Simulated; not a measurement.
**C₄H₄F₂: a spread of methods and bases**

Aim: run C₄H₄F₂ under a spread of inputs, and see what each costs and gives.

Method: the settings change from run to run; program: unnamed code, Gaussian basis.

### 1 The relaxed structure

An earlier PBE0-D4 in a triple-zeta def2 set relaxation fixed the geometry.

SMILES `C=C(F)C(=C)F`, 10 atoms, charge 0, spin multiplicity 1.

Atoms are counted from 1 here; the program's logs count them from 0.

Bond lengths: C1–C2 1.324 Å, C1–H7 1.081 Å, C1–H8 1.079 Å, C2–F3 1.338 Å, C2–C4 1.457 Å, C4–C5 1.324 Å, C4–F6 1.338 Å, C5–H9 1.081 Å, C5–H10 1.079 Å. Angles: C2–C1–H7 120.6°, C2–C1–H8 119.7°, H7–C1–H8 119.7°, C1–C2–F3 120.8°, C1–C2–C4 126.4°, F3–C2–C4 112.8°, C2–C4–C5 126.4°, C2–C4–F6 112.8°, C5–C4–F6 120.8°, C4–C5–H9 120.6°, C4–C5–H10 119.7°, H9–C5–H10 119.7°.

### 2 B97/6-31G*

in.yaml reads:

```yaml
crystal:
  periodic: [false, false, false]
  atoms:
    - {symbol: C, position_ang: [-0.063420, -1.782438, 0.512548]}
    - {symbol: C, position_ang: [0.396120, -0.569392, 0.248623]}
    - {symbol: F, position_ang: [1.688201, -0.270776, 0.429139]}
    - {symbol: C, position_ang: [-0.379617, 0.559261, -0.247599]}
    - {symbol: C, position_ang: [0.080033, 1.772186, -0.511886]}
    - {symbol: F, position_ang: [-1.671796, 0.260790, -0.427625]}
    - {symbol: H, position_ang: [0.599016, -2.554260, 0.879052]}
    - {symbol: H, position_ang: [-1.109016, -2.003243, 0.359943]}
    - {symbol: H, position_ang: [-0.582244, 2.543910, -0.878880]}
    - {symbol: H, position_ang: [1.125822, 1.992661, -0.360117]}
basis:
  gaussian: {orbitals: "6-31G*"}
hamiltonian: {xc: {name: B97}}
output: {forces: true}
```

Launch:

```sh
dft run in.yaml --threads 4 --pin off --events-out ev --progress --plain --max-ram 10444MiB
```

The program printed:

```text
Functional definition: B97
  name "B97"
  cite "Becke, J. Chem. Phys. 107, 8554 (1997) doi:10.1063/1.475007"
  parameter cx = 0.1943
  parameter cx0 = 0.8094
  parameter cx1 = 0.5073
  parameter cx2 = 0.7481
  parameter css0 = 0.1737
  parameter css1 = 2.3487
  parameter css2 = -2.4868
  parameter cos0 = 0.9454
  parameter cos1 = 0.7471
  parameter cos2 = -4.5961
  exchange = spin_sum(e_x_unif_s*poly(b97_u_x, cx0, cx1, cx2)) + cx*exact_x
  correlation = spin_sum(e_c_pw_same_spin*poly(b97_u_same, css0, css1, css2))
      + integral(e_c_pw_opposite_spin*poly(b97_u_opposite, cos0, cos1, cos2))
954 factors; integrals over basis functions are off by at most 1.3e-3 eV
mean field evaluation 1: about -9636.8631 eV, gradient 4.8e1 eV
mean field evaluation 2: about -9635.2583 eV, gradient 5.2e1 eV
mean field evaluation 4: about -9641.8184 eV, gradient 1.7e0 eV
mean field evaluation 8: about -9642.0603 eV, gradient 2.2e-1 eV
mean field evaluation 16: about -9642.0604 eV, gradient 3.5e-5 eV
mean field -9642.06037278 eV, -354.3391830764 hartree, gradient 3.5e-5 eV, S^2 0.000000; 0 other end points of the search recorded, 0 dependent functions left out
the calculation of the forces begins
reference -9642.06038671 eV, -354.3391835885 hartree; 23, 23 occupied and 75, 75 virtual orbitals, 954 factors
Total energy: -9642.06038671 eV, -354.3391835885 hartree
Atom 0 at    -0.063420    -1.782438     0.512548 Å, force    -0.252398    -0.533781     0.104253 eV/Å
Atom 1 at     0.396120    -0.569392     0.248623 Å, force     0.084174     0.252040    -0.057201 eV/Å
Atom 2 at     1.688201    -0.270776     0.429139 Å, force     0.528090     0.128946     0.071764 eV/Å
Atom 3 at    -0.379617     0.559261    -0.247599 Å, force    -0.084358    -0.251783     0.058337 eV/Å
Atom 4 at     0.080033     1.772186    -0.511886 Å, force     0.253173     0.532871    -0.107145 eV/Å
Atom 5 at    -1.671796     0.260790    -0.427625 Å, force    -0.528134    -0.128960    -0.071971 eV/Å
Atom 6 at     0.599016    -2.554260     0.879052 Å, force     0.058017    -0.128086     0.050591 eV/Å
Atom 7 at    -1.109016    -2.003243     0.359943 Å, force    -0.133755    -0.092165     0.000157 eV/Å
Atom 8 at    -0.582244     2.543910    -0.878880 Å, force    -0.058295     0.128347    -0.049558 eV/Å
Atom 9 at     1.125822     1.992661    -0.360117 Å, force     0.133488     0.092569     0.000773 eV/Å
Dipole moment:     0.000052    -0.000077    -0.000259 e Å
```

Wall time 1.8 s (4 threads of Intel Xeon Platinum 8488C, shared host).

Largest force 0.600 eV/Å, dipole 0.00 D.

### 3 revPBE/6-31G*

This run has density fitting with def2-universal-jkfit, D4 dispersion.

Changes to in.yaml since step 2:

```diff
@@ -14,4 +14,4 @@
 basis:
-  gaussian: {orbitals: "6-31G*"}
-hamiltonian: {xc: {name: B97}}
+  gaussian: {orbitals: "6-31G*", fitting: {mean_field: def2-universal-jkfit}}
+hamiltonian: {xc: {name: revPBE}, dispersion: d4}
 output: {forces: true}
```

The command is unchanged.

The program printed:

```text
Functional definition: revPBE
  name "revPBE"
  cite "Zhang & Yang, Phys. Rev. Lett. 80, 890 (1998) doi:10.1103/PhysRevLett.80.890"
  cite "Perdew, Burke & Ernzerhof, Phys. Rev. Lett. 77, 3865 (1996) doi:10.1103/PhysRevLett.77.3865"
  parameter kappa = 1.245
  parameter beta = 0.06672455060314922
  exchange = pbe_x(kappa = kappa, mu = beta*pi^2/3)
  correlation = pbe_c(beta = beta)
526 factors; integrals over basis functions are off by at most 5.8e-2 eV
mean field evaluation 1: about -9635.0947 eV, gradient 5.5e1 eV
mean field evaluation 2: about -9628.1269 eV, gradient 7.2e1 eV
mean field evaluation 4: about -9642.2280 eV, gradient 3.3e0 eV
mean field evaluation 8: about -9642.2581 eV, gradient 6.6e-2 eV
mean field -9642.25812606 eV, -354.3464503756 hartree, gradient 8.2e-5 eV, S^2 0.000000; 0 other end points of the search recorded, 0 dependent functions left out
the calculation of the forces begins
reference -9642.25815091 eV, -354.3464512885 hartree; 23, 23 occupied and 75, 75 virtual orbitals, 526 factors
Total energy: -9642.90301717 eV, -354.3701496864 hartree
Atom 0 at    -0.063420    -1.782438     0.512548 Å, force    -0.395374    -0.832571     0.163337 eV/Å
Atom 1 at     0.396120    -0.569392     0.248623 Å, force    -0.112952     0.600285    -0.201518 eV/Å
Atom 2 at     1.688201    -0.270776     0.429139 Å, force     1.060930     0.254235     0.145568 eV/Å
Atom 3 at    -0.379617     0.559261    -0.247599 Å, force     0.112786    -0.600050     0.202542 eV/Å
Atom 4 at     0.080033     1.772186    -0.511886 Å, force     0.396056     0.831785    -0.165833 eV/Å
Atom 5 at    -1.671796     0.260790    -0.427625 Å, force    -1.061020    -0.254192    -0.145569 eV/Å
Atom 6 at     0.599016    -2.554260     0.879052 Å, force     0.187430    -0.294120     0.126652 eV/Å
Atom 7 at    -1.109016    -2.003243     0.359943 Å, force    -0.348626    -0.140816    -0.030299 eV/Å
Atom 8 at    -0.582244     2.543910    -0.878880 Å, force    -0.187650     0.294330    -0.125830 eV/Å
Atom 9 at     1.125822     1.992661    -0.360117 Å, force     0.348420     0.141114     0.030949 eV/Å
Dipole moment:     0.000047    -0.000073    -0.000241 e Å
```

Wall time 0.5 s (4 threads of Intel Xeon Platinum 8488C, shared host).

Largest force 1.101 eV/Å, dipole 0.00 D.

### 4 r2SCAN/def2-mTZVP

Options: atoms shaken by 0.03 Å, D3(BJ) dispersion.

in.yaml reads:

```yaml
crystal:
  periodic: [false, false, false]
  atoms:
    - {symbol: C, position_ang: [-0.098453, -1.781114, 0.519128]}
    - {symbol: C, position_ang: [0.357911, -0.607849, 0.249166]}
    - {symbol: F, position_ang: [1.638727, -0.224797, 0.406997]}
    - {symbol: C, position_ang: [-0.345690, 0.538736, -0.307088]}
    - {symbol: C, position_ang: [0.067256, 1.759379, -0.458768]}
    - {symbol: F, position_ang: [-1.665775, 0.304624, -0.473041]}
    - {symbol: H, position_ang: [0.595843, -2.544940, 0.836628]}
    - {symbol: H, position_ang: [-1.110257, -2.020152, 0.361797]}
    - {symbol: H, position_ang: [-0.625956, 2.546745, -0.877360]}
    - {symbol: H, position_ang: [1.131130, 1.967405, -0.369349]}
basis:
  gaussian: {orbitals: def2-mTZVP}
hamiltonian: {xc: {name: r2SCAN}, dispersion: d3bj}
output: {forces: true}
```

Same command.

The program printed:

```text
Warning: the engine holds no damping parameters fitted to this dispersion correction and functional, so the run takes those fitted to r2scan beside the three-body term, which d3bj leaves out (hamiltonian.dispersion, under Limitations)
Functional definition: r2SCAN
  name "r2SCAN"
  cite "Furness, Kaplan, Ning, Perdew & Sun, J. Phys. Chem. Lett. 11, 8208 (2020) doi:10.1021/acs.jpclett.0c02405"
  cite "Furness, Kaplan, Ning, Perdew & Sun, J. Phys. Chem. Lett. 11, 9248 (2020) doi:10.1021/acs.jpclett.0c03077"
  parent r2scan
  parameter k0 = 0.174
  parameter k1 = 0.065
  parameter a1 = 4.9479
  exchange = r2scan_x(k0 = k0, k1 = k1, a1 = a1)
  correlation = r2scan_c
1198 factors; their error is unknown
mean field evaluation 1: about -9634.7757 eV, gradient 6.5e1 eV
mean field evaluation 2: about -9631.7114 eV, gradient 6.9e1 eV
mean field evaluation 4: about -9643.9532 eV, gradient 4.6e0 eV
mean field evaluation 8: about -9643.9675 eV, gradient 4.1e-1 eV
mean field evaluation 16: about -9643.9678 eV, gradient 6.0e-4 eV
mean field -9643.96782328 eV, -354.4092805894 hartree, gradient 3.5e-5 eV, S^2 0.000000; 0 other end points of the search recorded, 0 dependent functions left out
the calculation of the forces begins
reference -9643.96783354 eV, -354.4092809665 hartree; 23, 23 occupied and 103, 103 virtual orbitals, 1198 factors
Total energy: -9644.01887658 eV, -354.4111567636 hartree
Atom 0 at    -0.098453    -1.781114     0.519128 Å, force     0.621930    -1.977012     0.547786 eV/Å
Atom 1 at     0.357911    -0.607849     0.249166 Å, force     0.551305     3.006281    -1.184580 eV/Å
Atom 2 at     1.638727    -0.224797     0.406997 Å, force     0.824974    -0.665853     0.360436 eV/Å
Atom 3 at    -0.345690     0.538736    -0.307088 Å, force    -1.572349    -1.240827     0.978424 eV/Å
Atom 4 at     0.067256     1.759379    -0.458768 Å, force     0.669739     2.550845    -1.320313 eV/Å
Atom 5 at    -1.665775     0.304624    -0.473041 Å, force    -0.562725    -0.490421    -0.225297 eV/Å
Atom 6 at     0.595843    -2.544940     0.836628 Å, force    -0.078835    -0.164005     0.234788 eV/Å
Atom 7 at    -1.110257    -2.020152     0.361797 Å, force    -1.061877    -0.231147    -0.170830 eV/Å
Atom 8 at    -0.625956     2.546745    -0.877360 Å, force     0.895134    -0.982950     0.662458 eV/Å
Atom 9 at     1.131130     1.967405    -0.369349 Å, force    -0.287296     0.195089     0.117128 eV/Å
Dipole moment:     0.025368    -0.053289    -0.014759 e Å
```

Run time: 1.2 s. Hardware: 4 threads of Intel Xeon Platinum 8488C, shared host.

Largest force 3.278 eV/Å, dipole 0.29 D.

### 5 wB97X/aug-pcseg-2

Options: multiplicity 3.

in.yaml reads:

```yaml
crystal:
  periodic: [false, false, false]
  atoms:
    - {symbol: C, position_ang: [-0.063420, -1.782438, 0.512548]}
    - {symbol: C, position_ang: [0.396120, -0.569392, 0.248623]}
    - {symbol: F, position_ang: [1.688201, -0.270776, 0.429139]}
    - {symbol: C, position_ang: [-0.379617, 0.559261, -0.247599]}
    - {symbol: C, position_ang: [0.080033, 1.772186, -0.511886]}
    - {symbol: F, position_ang: [-1.671796, 0.260790, -0.427625]}
    - {symbol: H, position_ang: [0.599016, -2.554260, 0.879052]}
    - {symbol: H, position_ang: [-1.109016, -2.003243, 0.359943]}
    - {symbol: H, position_ang: [-0.582244, 2.543910, -0.878880]}
    - {symbol: H, position_ang: [1.125822, 1.992661, -0.360117]}
basis:
  gaussian: {orbitals: aug-pcseg-2}
magnetization: {spin_polarized: true, initial_magnetization: 2}
hamiltonian: {xc: {name: wB97X}}
output: {forces: true}
```

Launched as before.

The program printed:

```text
Functional definition: wB97X
  name "wB97X"
  cite "Chai & Head-Gordon, J. Chem. Phys. 128, 084106 (2008) doi:10.1063/1.2834918"
  cite "Becke, J. Chem. Phys. 107, 8554 (1997) doi:10.1063/1.475007"
  parameter omega = 0.3/bohr
  parameter cx = 0.157706
  parameter cx1 = 0.726479
  parameter cx2 = 1.04760
  parameter cx3 = -5.70635
  parameter cx4 = 13.2794
  parameter css1 = -4.33879
  parameter css2 = 18.2308
  parameter css3 = -31.7430
  parameter css4 = 17.2901
  parameter cos1 = 2.37031
  parameter cos2 = -11.3995
  parameter cos3 = 6.58405
  parameter cos4 = -3.78132
  # The coefficients of nought are those of the uniform gas.
  exchange = spin_sum(e_x_unif_sr(omega)*poly(b97_u_x, 1 - cx, cx1, cx2, cx3, cx4)) + cx*exact_x_sr(omega)
      + exact_x_lr(omega)
  correlation = spin_sum(e_c_pw_same_spin*poly(b97_u_same, 1, css1, css2, css3, css4))
      + integral(e_c_pw_opposite_spin*poly(b97_u_opposite, 1, cos1, cos2, cos3, cos4))
1446 factors; their error is unknown
637 factors; integrals over basis functions are off by at most 2.6e-5 eV
mean field evaluation 1: about -9639.5143 eV, gradient 3.0e1 eV
mean field evaluation 2: about -9642.2762 eV, gradient 1.8e1 eV
mean field evaluation 4: about -9643.4907 eV, gradient 1.9e0 eV
mean field evaluation 8: about -9643.5265 eV, gradient 9.4e-2 eV
mean field evaluation 16: about -9643.4978 eV, gradient 9.5e-4 eV
mean field evaluation 32: about -9643.4978 eV, gradient 3.2e-6 eV
mean field -9643.49776472 eV, -354.3920062557 hartree, gradient 2.7e-7 eV, S^2 2.008994; 2 other end points of the search recorded, 0 dependent functions left out
the calculation of the forces begins
reference -9643.49773110 eV, -354.3920050203 hartree; 24, 22 occupied and 344, 346 virtual orbitals, 1446 factors
Total energy: -9643.49773110 eV, -354.3920050203 hartree
Atom 0 at    -0.063420    -1.782438     0.512548 Å, force    -1.581874    -5.214856     1.216075 eV/Å
Atom 1 at     0.396120    -0.569392     0.248623 Å, force    -0.719341     8.700667    -2.729202 eV/Å
Atom 2 at     1.688201    -0.270776     0.429139 Å, force     0.474431    -0.391243     0.214223 eV/Å
Atom 3 at    -0.379617     0.559261    -0.247599 Å, force     0.718959    -8.699275     2.731682 eV/Å
Atom 4 at     0.080033     1.772186    -0.511886 Å, force     1.582522     5.213442    -1.218418 eV/Å
Atom 5 at    -1.671796     0.260790    -0.427625 Å, force    -0.474348     0.390896    -0.215339 eV/Å
Atom 6 at     0.599016    -2.554260     0.879052 Å, force    -0.104639     0.027127    -0.029498 eV/Å
Atom 7 at    -1.109016    -2.003243     0.359943 Å, force     0.109769    -0.027962     0.031402 eV/Å
Atom 8 at    -0.582244     2.543910    -0.878880 Å, force     0.104439    -0.027023     0.030065 eV/Å
Atom 9 at     1.125822     1.992661    -0.360117 Å, force    -0.109918     0.028226    -0.030989 eV/Å
Dipole moment:     0.000062    -0.000100    -0.000274 e Å
```

Wall time 73 s (4 threads of Intel Xeon Platinum 8488C, shared host); peak memory 2.8 GiB.

Largest force 9.147 eV/Å, dipole 0.00 D, ⟨S²⟩ 2.009.

### 6 RPBE/aug-cc-pVDZ

This run has density fitting with cc-pVTZ-jkfit, a grid of angular degree 23, finite nuclei.

Changes to in.yaml since step 5:

```diff
@@ -14,5 +14,3 @@
 basis:
-  gaussian: {orbitals: aug-pcseg-2}
-magnetization: {spin_polarized: true, initial_magnetization: 2}
-hamiltonian: {xc: {name: wB97X}}
-output: {forces: true}
+  gaussian: {orbitals: aug-cc-pVDZ, fitting: {mean_field: cc-pVTZ-jkfit}, final_grid: {core_spheres: 8, valence_spheres: 7, degree: 23}, nuclear_model: gaussian}
+hamiltonian: {xc: {name: RPBE}}
```

Launched as before.

The program printed:

```text
Functional definition: RPBE
  name "RPBE"
  cite "Hammer, Hansen & Nørskov, Phys. Rev. B 59, 7413 (1999) doi:10.1103/PhysRevB.59.7413"
  cite "Perdew, Burke & Ernzerhof, Phys. Rev. Lett. 77, 3865 (1996) doi:10.1103/PhysRevLett.77.3865"
  parameter kappa = 0.804
  parameter beta = 0.06672455060314922
  exchange = rpbe_x(kappa = kappa, mu = beta*pi^2/3)
  correlation = pbe_c(beta = beta)
594 factors; integrals over basis functions are off by at most 2.1e-1 eV
mean field evaluation 1: about -9634.3030 eV, gradient 6.9e1 eV
mean field evaluation 2: about -9623.4763 eV, gradient 8.9e1 eV
mean field evaluation 4: about -9646.2936 eV, gradient 8.9e0 eV
mean field evaluation 8: about -9646.4802 eV, gradient 1.1e-1 eV
mean field evaluation 16: about -9646.4803 eV, gradient 2.9e-5 eV
mean field -9646.48027882 eV, -354.5016116276 hartree, gradient 2.9e-5 eV, S^2 0.000000; 0 other end points of the search recorded, 0 dependent functions left out
reference -9646.48036587 eV, -354.5016148265 hartree; 23, 23 occupied and 151, 151 virtual orbitals, 594 factors
Total energy: -9646.48036587 eV, -354.5016148265 hartree
```

Wall time 0.6 s (4 threads of Intel Xeon Platinum 8488C, shared host).

### 7 BLYP/def2-mTZVPP

This run has D3(BJ) dispersion.

Changes to in.yaml since step 6:

```diff
@@ -14,3 +14,4 @@
 basis:
-  gaussian: {orbitals: aug-cc-pVDZ, fitting: {mean_field: cc-pVTZ-jkfit}, final_grid: {core_spheres: 8, valence_spheres: 7, degree: 23}, nuclear_model: gaussian}
-hamiltonian: {xc: {name: RPBE}}
+  gaussian: {orbitals: def2-mTZVPP}
+hamiltonian: {xc: {name: BLYP}, dispersion: d3bj}
+output: {forces: true}
```

The command is unchanged.

The program printed:

```text
Functional definition: BLYP
  name "BLYP"
  cite "Becke, Phys. Rev. A 38, 3098 (1988) doi:10.1103/PhysRevA.38.3098"
  cite "Lee, Yang & Parr, Phys. Rev. B 37, 785 (1988) doi:10.1103/PhysRevB.37.785"
  parameter beta = 0.0042
  parameter a = 0.04918
  parameter b = 0.132
  parameter c = 0.2533
  parameter d = 0.349
  exchange = b88_x(beta = beta)
  correlation = lyp_c(a = a, b = b, c = c, d = d)
1272 factors; their error is unknown
mean field evaluation 1: about -9636.0693 eV, gradient 7.0e1 eV
mean field evaluation 2: about -9628.1566 eV, gradient 8.4e1 eV
mean field evaluation 4: about -9647.0050 eV, gradient 9.1e0 eV
mean field evaluation 8: about -9647.1576 eV, gradient 2.8e-1 eV
mean field evaluation 16: about -9647.1578 eV, gradient 1.4e-5 eV
mean field -9647.15776605 eV, -354.5265088239 hartree, gradient 1.4e-5 eV, S^2 0.000000; 0 other end points of the search recorded, 0 dependent functions left out
the calculation of the forces begins
reference -9647.15808136 eV, -354.5265204115 hartree; 23, 23 occupied and 121, 121 virtual orbitals, 1272 factors
Total energy: -9647.54933139 eV, -354.5408985846 hartree
Atom 0 at    -0.063420    -1.782438     0.512548 Å, force    -0.203139    -0.593883     0.132431 eV/Å
Atom 1 at     0.396120    -0.569392     0.248623 Å, force    -0.713357     0.175017    -0.200442 eV/Å
Atom 2 at     1.688201    -0.270776     0.429139 Å, force     1.285061     0.262278     0.189862 eV/Å
Atom 3 at    -0.379617     0.559261    -0.247599 Å, force     0.713238    -0.174863     0.201277 eV/Å
Atom 4 at     0.080033     1.772186    -0.511886 Å, force     0.203855     0.593038    -0.135159 eV/Å
Atom 5 at    -1.671796     0.260790    -0.427625 Å, force    -1.285163    -0.262199    -0.189768 eV/Å
Atom 6 at     0.599016    -2.554260     0.879052 Å, force     0.098500    -0.171362     0.071816 eV/Å
Atom 7 at    -1.109016    -2.003243     0.359943 Å, force    -0.188401    -0.087267    -0.012735 eV/Å
Atom 8 at    -0.582244     2.543910    -0.878880 Å, force    -0.098759     0.171607    -0.070849 eV/Å
Atom 9 at     1.125822     1.992661    -0.360117 Å, force     0.188165     0.087633     0.013566 eV/Å
Dipole moment:     0.000055    -0.000079    -0.000270 e Å
```

Wall time 0.85 s (4 threads of Intel Xeon Platinum 8488C, shared host).

Largest force 1.325 eV/Å, dipole 0.00 D.

### 8 BHLYP/pcseg-2

Options: atoms shaken by 0.08 Å.

in.yaml reads:

```yaml
crystal:
  periodic: [false, false, false]
  atoms:
    - {symbol: C, position_ang: [-0.043060, -1.853511, 0.438660]}
    - {symbol: C, position_ang: [0.417297, -0.635583, 0.226701]}
    - {symbol: F, position_ang: [1.645481, -0.353478, 0.478483]}
    - {symbol: C, position_ang: [-0.586799, 0.497557, -0.200573]}
    - {symbol: C, position_ang: [0.011993, 1.744790, -0.493219]}
    - {symbol: F, position_ang: [-1.729883, 0.209847, -0.497502]}
    - {symbol: H, position_ang: [0.728001, -2.603786, 0.956473]}
    - {symbol: H, position_ang: [-1.121019, -2.039526, 0.276609]}
    - {symbol: H, position_ang: [-0.518871, 2.597434, -0.856630]}
    - {symbol: H, position_ang: [0.962356, 1.959607, -0.299463]}
basis:
  gaussian: {orbitals: pcseg-2}
hamiltonian: {xc: {name: BHLYP}}
```

The command is unchanged.

The program printed:

```text
Functional definition: BHLYP
  name "BHLYP"
  cite "Becke, J. Chem. Phys. 98, 1372 (1993) doi:10.1063/1.464304"
  cite "Becke, Phys. Rev. A 38, 3098 (1988) doi:10.1103/PhysRevA.38.3098"
  cite "Lee, Yang & Parr, Phys. Rev. B 37, 785 (1988) doi:10.1103/PhysRevB.37.785"
  parameter a = 0.5
  exchange = (1 - a)*b88_x + a*exact_x
  correlation = lyp_c
1272 factors; their error is unknown
mean field evaluation 1: about -9637.0638 eV, gradient 5.3e1 eV
mean field evaluation 2: about -9638.2514 eV, gradient 4.6e1 eV
mean field evaluation 4: about -9643.1352 eV, gradient 2.6e0 eV
mean field evaluation 8: about -9643.1532 eV, gradient 5.9e-2 eV
mean field evaluation 16: about -9643.2225 eV, gradient 1.0e-4 eV
mean field -9643.22254765 eV, -354.3818922153 hartree, gradient 3.4e-5 eV, S^2 0.000000; 0 other end points of the search recorded, 0 dependent functions left out
reference -9643.22272589 eV, -354.3818987653 hartree; 23, 23 occupied and 213, 213 virtual orbitals, 1272 factors
Total energy: -9643.22272589 eV, -354.3818987653 hartree
```

Run time: 1.6 s. Hardware: 4 threads of Intel Xeon Platinum 8488C, shared host.

(Continued in part 2 of 2.)
